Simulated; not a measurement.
# AlH3 (triplet): correlated methods under varied settings at a displaced geometry (v2), part 2 of 2

Gaussian basis; the settings change from run to run.

### 7 NEVPT2(2,9)/cc-pVDZ

The input, in.yaml:

```yaml
crystal:
  periodic: [false, false, false]
  atoms:
    - {symbol: Al, position_ang: [0.008676, 0.077604, -0.096864]}
    - {symbol: H, position_ang: [-0.156198, -1.360844, -0.743619]}
    - {symbol: H, position_ang: [0.341072, -0.330632, 1.659174]}
    - {symbol: H, position_ang: [-0.417119, -0.385902, 1.677388]}
basis:
  gaussian: {orbitals: cc-pVDZ}
magnetization: {spin_polarized: false, initial_magnetization: 2}
correlation: {method: sc_nevpt2, electrons: valence, active_space: {window: {electrons: 2, orbitals: 9}, states: [{multiplicity: 3, weights: [0.5, 1]}]}}
output: {forces: true}
```

The run is started by

```sh
$ dft run in.yaml --threads 1 --pin off --events-out ev --progress --plain --max-ram 2393MiB
```

The program printed:

```text
Functional definition: HF
  name "HF"
  cite "Fock, Z. Phys. 61, 126 (1930) doi:10.1007/BF01340294"
  parent pbe
  exchange = exact_x
  correlation = 0
606 factors; integrals over basis functions are off by at most 1.7e-7 eV
mean field evaluation 1: about -6626.0027 eV, gradient 8.8e0 eV
mean field evaluation 2: about -6626.0051 eV, gradient 8.8e0 eV
mean field evaluation 4: about -6626.9898 eV, gradient 7.2e-1 eV
mean field evaluation 8: about -6627.0028 eV, gradient 1.5e-3 eV
mean field -6627.00275742 eV, -243.5378593913 hartree, gradient 3.0e-6 eV, S^2 2.000000; 0 other end points of the search recorded, 0 dependent functions left out
reference -6627.00275742 eV, -243.5378593913 hartree; 9, 7 occupied and 24, 26 virtual orbitals, 606 factors
state -6627.11352557 eV, -243.5419300459 hartree
state -6624.36446320 eV, -243.4409038669 hartree
state -6627.11352557 eV, -243.5419300459 hartree; corrected -6628.90331307 eV, -243.6077035232 hartree
state -6624.36446320 eV, -243.4409038669 hartree; corrected -6626.12906740 eV, -243.5057518754 hartree
the calculation of the forces begins
Total energy: -6627.05381596 eV, -243.5397357580 hartree
Atom 0 at     0.008676     0.077604    -0.096864 Å, force     0.190588     1.182788    -3.403905 eV/Å
Atom 1 at    -0.156198    -1.360844    -0.743619 Å, force    -0.035171    -0.058407     0.460636 eV/Å
Atom 2 at     0.341072    -0.330632     1.659174 Å, force    -0.116587    -0.490906     1.422199 eV/Å
Atom 3 at    -0.417119    -0.385902     1.677388 Å, force    -0.038830    -0.633475     1.521071 eV/Å
Dipole moment:    -0.018021    -0.047002     0.642864 e Å
```

Run time: 1.5 s. Hardware: 1 thread of Intel Xeon 6975P-C, shared host.

From the report: 81 determinants; active occupations (of the averaged states) 0.99, 0.66, 0.33, 0.00, 0.00, 0.00, 0.00, 0.00, 0.00.

### 8 NEVPT2(4,7)/cc-pVDZ

Changes to in.yaml since step 7:

```diff
@@ -10,3 +10,3 @@
 magnetization: {spin_polarized: false, initial_magnetization: 2}
-correlation: {method: sc_nevpt2, electrons: valence, active_space: {window: {electrons: 2, orbitals: 9}, states: [{multiplicity: 3, weights: [0.5, 1]}]}}
-output: {forces: true}
+correlation: {method: sc_nevpt2, electrons: all, active_space: {window: {electrons: 4, orbitals: 7}}}
+scf: {lower_state_search: full}
```

Launched as before.

The program printed:

```text
Functional definition: HF
  name "HF"
  cite "Fock, Z. Phys. 61, 126 (1930) doi:10.1007/BF01340294"
  parent pbe
  exchange = exact_x
  correlation = 0
308 factors; integrals over basis functions are off by at most 1.4e-3 eV
mean field evaluation 1: about -6626.0029 eV, gradient 8.8e0 eV
mean field evaluation 2: about -6626.0051 eV, gradient 8.8e0 eV
mean field evaluation 4: about -6626.9897 eV, gradient 7.2e-1 eV
mean field evaluation 8: about -6627.0027 eV, gradient 1.5e-3 eV
mean field evaluation 16: about -6622.7504 eV, gradient 8.0e0 eV
mean field evaluation 32: about -6626.9832 eV, gradient 6.2e-1 eV
mean field -6627.00271576 eV, -243.5378578604 hartree, gradient 2.9e-6 eV, S^2 2.000000; 4 other end points of the search recorded, 0 dependent functions left out
reference -6627.00271576 eV, -243.5378578604 hartree; 9, 7 occupied and 24, 26 virtual orbitals, 308 factors
state -6627.84579348 eV, -243.5688403950 hartree
state -6627.84579348 eV, -243.5688403950 hartree; corrected -6629.12590918 eV, -243.6158837795 hartree
Total energy: -6629.12590918 eV, -243.6158837795 hartree
```

It took 0.78 s on 1 thread of Intel Xeon 6975P-C, shared host.

From the report: 441 determinants; active occupations 1.96, 1.00, 1.00, 0.02, 0.01, 0.01, 0.01.

### 9 BCCD(T) on ROHF/cc-pVDZ

Changes to in.yaml since step 8:

```diff
@@ -10,3 +10,4 @@
 magnetization: {spin_polarized: false, initial_magnetization: 2}
-correlation: {method: sc_nevpt2, electrons: all, active_space: {window: {electrons: 4, orbitals: 7}}}
-scf: {lower_state_search: full}
+correlation: {method: bccd_t, electrons: outside_noble_gas}
+scf: {lower_state_search: off}
+output: {forces: true}
```

The command is unchanged.

The program printed:

```text
Functional definition: HF
  name "HF"
  cite "Fock, Z. Phys. 61, 126 (1930) doi:10.1007/BF01340294"
  parent pbe
  exchange = exact_x
  correlation = 0
these checks for a lower state are left out or cut short: starts, cluster_reference, orbital_swaps, neighbouring_geometries, increment
308 factors; integrals over basis functions are off by at most 1.4e-3 eV
mean field evaluation 1: about -6626.0029 eV, gradient 8.8e0 eV
mean field evaluation 2: about -6626.0051 eV, gradient 8.8e0 eV
mean field evaluation 4: about -6626.9897 eV, gradient 7.2e-1 eV
mean field evaluation 8: about -6627.0027 eV, gradient 1.5e-3 eV
mean field -6627.00271576 eV, -243.5378578604 hartree, gradient 2.9e-6 eV, S^2 2.000000; 0 other end points of the search recorded, 0 dependent functions left out
5 core orbitals not correlated: weight in the atoms' cores, before any rotation towards them, 1.000 or more for the frozen orbitals, at most 0.000 for the correlated occupied ones
reference -6627.00271576 eV, -243.5378578604 hartree; 4, 2 occupied and 24, 26 virtual orbitals, 308 factors
second order -1.83785818 eV of doubles, -0.01574466 eV of singles
cycle   1  -2.27673006 eV  change   -4.2e-1 eV  update   5.3e-2
cycle   2  -2.44672485 eV  change   -1.7e-1 eV  update   2.3e-2
cycle   3  -2.45035110 eV  change   -3.6e-3 eV  update   9.0e-3
cycle   4  -2.45069513 eV  change   -3.4e-4 eV  update   3.2e-3
cycle   5  -2.44984824 eV  change    8.5e-4 eV  update   1.2e-3
cycle   6  -2.44998024 eV  change   -1.3e-4 eV  update   4.2e-4
cycle   7  -2.45019746 eV  change   -2.2e-4 eV  update   1.4e-4
cycle   8  -2.45014064 eV  change    5.7e-5 eV  update   5.2e-5
cycle   9  -2.45013139 eV  change    9.2e-6 eV  update   2.0e-5
cycle  10  -2.45014163 eV  change   -1.0e-5 eV  update   6.1e-6
cycle  11  -2.45014299 eV  change   -1.4e-6 eV  update   2.3e-6
cycle  12  -2.45014191 eV  change    1.1e-6 eV  update   9.4e-7
perturbative correction -0.04111923 eV, -0.0015111037 hartree
the calculation of the forces begins
Total energy: -6629.49397689 eV, -243.6294100184 hartree
Atom 0 at     0.008676     0.077604    -0.096864 Å, force    -0.099816     0.199131    -0.436424 eV/Å
Atom 1 at    -0.156198    -1.360844    -0.743619 Å, force     0.044901    -0.080992    -0.030404 eV/Å
Atom 2 at     0.341072    -0.330632     1.659174 Å, force     1.649305    -0.082487     0.306139 eV/Å
Atom 3 at    -0.417119    -0.385902     1.677388 Å, force    -1.594389    -0.035652     0.160688 eV/Å
Dipole moment:     0.020880     0.070444     0.263405 e Å
Checks for a lower state left out: starts, cluster_reference, orbital_swaps, neighbouring_geometries, increment
```

Run time: 0.72 s. Hardware: 1 thread of Intel Xeon 6975P-C, shared host.

From the report: correlation -2.4913 eV; largest double amplitude 0.04.

### 10 BCCD(T) on UHF/cc-pVDZ

Changes to in.yaml since step 9:

```diff
@@ -9,5 +9,5 @@
   gaussian: {orbitals: cc-pVDZ}
-magnetization: {spin_polarized: false, initial_magnetization: 2}
-correlation: {method: bccd_t, electrons: outside_noble_gas}
-scf: {lower_state_search: off}
+magnetization: {spin_polarized: true, initial_magnetization: 2}
+correlation: {method: bccd_t, electrons: all}
+accuracy: high
 output: {forces: true}
```

Launched as before.

The program printed:

```text
Functional definition: HF
  name "HF"
  cite "Fock, Z. Phys. 61, 126 (1930) doi:10.1007/BF01340294"
  parent pbe
  exchange = exact_x
  correlation = 0
686 factors; integrals over basis functions are off by at most 3.7e-9 eV
mean field evaluation 1: about -6625.9771 eV, gradient 7.4e0 eV
mean field evaluation 2: about -6625.9799 eV, gradient 7.4e0 eV
mean field evaluation 4: about -6626.9872 eV, gradient 9.3e-1 eV
mean field evaluation 8: about -6627.0283 eV, gradient 4.4e-3 eV
mean field evaluation 16: about -6626.9830 eV, gradient 9.3e-1 eV
mean field evaluation 32: about -6624.2990 eV, gradient 5.1e-4 eV
mean field -6627.02834717 eV, -243.5387997973 hartree, gradient 3.8e-8 eV, S^2 2.003323; 1 other end points of the search recorded, 0 dependent functions left out
determinant -6627.02834717 eV, -243.5387997973 hartree, with singles and doubles -6629.58088693 eV, -243.6326039033 hartree
determinant -6624.29898436 eV, -243.4384975640 hartree, with singles and doubles -6626.82851982 eV, -243.5314562777 hartree
reference -6627.02834717 eV, -243.5387997973 hartree; 9, 7 occupied and 24, 26 virtual orbitals, 686 factors
second order -1.96276831 eV of doubles, -0.00000000 eV of singles
cycle   1  -2.55195035 eV  change    5.9e-4 eV  update   3.1e-3
cycle   2  -2.55109588 eV  change    8.5e-4 eV  update   9.4e-4
cycle   3  -2.55096473 eV  change    1.3e-4 eV  update   4.8e-4
cycle   4  -2.55109920 eV  change   -1.3e-4 eV  update   2.1e-4
cycle   5  -2.55112352 eV  change   -2.4e-5 eV  update   6.6e-5
cycle   6  -2.55112653 eV  change   -3.0e-6 eV  update   2.2e-5
cycle   7  -2.55113315 eV  change   -6.6e-6 eV  update   8.5e-6
cycle   8  -2.55113512 eV  change   -2.0e-6 eV  update   3.1e-6
cycle   9  -2.55113465 eV  change    4.7e-7 eV  update   1.0e-6
cycle  10  -2.55113446 eV  change    1.9e-7 eV  update   3.3e-7
cycle  11  -2.55113438 eV  change    7.5e-8 eV  update   1.3e-7
cycle  12  -2.55113437 eV  change    6.3e-9 eV  update   5.3e-8
cycle  13  -2.55113437 eV  change   1.4e-10 eV  update   2.6e-8
cycle  14  -2.55113438 eV  change   -5.2e-9 eV  update   1.7e-8
cycle  15  -2.55113427 eV  change    1.1e-7 eV  update   5.8e-8
cycle  16  -2.55113425 eV  change    2.1e-8 eV  update   2.0e-8
cycle  17  -2.55113425 eV  change    1.3e-9 eV  update   5.9e-9
cycle  18  -2.55113425 eV  change   -1.0e-9 eV  update   2.6e-9
cycle  19  -2.55113425 eV  change   1.6e-10 eV  update   1.1e-9
perturbative correction -0.04502409 eV, -0.0016546047 hartree
the calculation of the forces begins
Total energy: -6629.62450550 eV, -243.6342068564 hartree
Atom 0 at     0.008676     0.077604    -0.096864 Å, force    -0.099921     0.193179    -0.408880 eV/Å
Atom 1 at    -0.156198    -1.360844    -0.743619 Å, force     0.044795    -0.081906    -0.031168 eV/Å
Atom 2 at     0.341072    -0.330632     1.659174 Å, force     1.654452    -0.078382     0.291393 eV/Å
Atom 3 at    -0.417119    -0.385902     1.677388 Å, force    -1.599326    -0.032891     0.148655 eV/Å
Dipole moment:     0.020926     0.070569     0.262828 e Å
```

Run time: 4.8 s. Hardware: 1 thread of Intel Xeon 6975P-C, shared host.

From the report: ⟨S²⟩ of the determinant 2.003 (pure triplet: 2.00); correlation -2.5962 eV; largest double amplitude 0.04.

### 11 The runs in one table

Where basis and cores are those of an earlier FCI/cc-pVDZ run (-6629.5094 eV), and the state is the same kind, the miss against it is given.

```csv
level,correlated,functions,energy (eV),from FCI (meV),time
CCSD on ROHF/STO-3G,all,12,-6545.5743,,0.12 s
"CASCI(2,3)/cc-pVDZ",,33,-6627.0027,2506.7,0.12 s
MP2 on UHF/def2-SVPD (beside a point charge),all,48,-6627.1345,,0.3 s
CCSD(T) on UHF/cc-pVDZ,outside noble gas,33,-6629.4944,15.0,0.6 s
CCSDT/6-31G (on r2SCAN orbitals),valence,19,-6627.4261,,1.6 s
"NEVPT2(2,9)/cc-pVDZ (mean of several states)",valence,33,-6627.0538,,1.5 s
"NEVPT2(4,7)/cc-pVDZ",all,33,-6629.1259,,0.78 s
BCCD(T) on ROHF/cc-pVDZ,outside noble gas,33,-6629.4940,15.4,0.72 s
BCCD(T) on UHF/cc-pVDZ,all,33,-6629.6245,,4.8 s
```

### 12 Results

The summary covers parts 1 to 2.

```
quantity                          value
    runs                              9
quickest    CCSD on ROHF/STO-3G, 0.12 s
 slowest  BCCD(T) on UHF/cc-pVDZ, 4.8 s
```

What this shows: Total energies in different bases, with other cores or another treatment of relativity can't be set against each other. BCCD(T) on UHF/cc-pVDZ took 40 times as long as CCSD on ROHF/STO-3G; the jobs differ in more than the method. Among the correlated runs with a miss given, it spans +15 to +15 meV. Hartree-Fock, CASSCF and CASCI lack dynamic correlation by design.
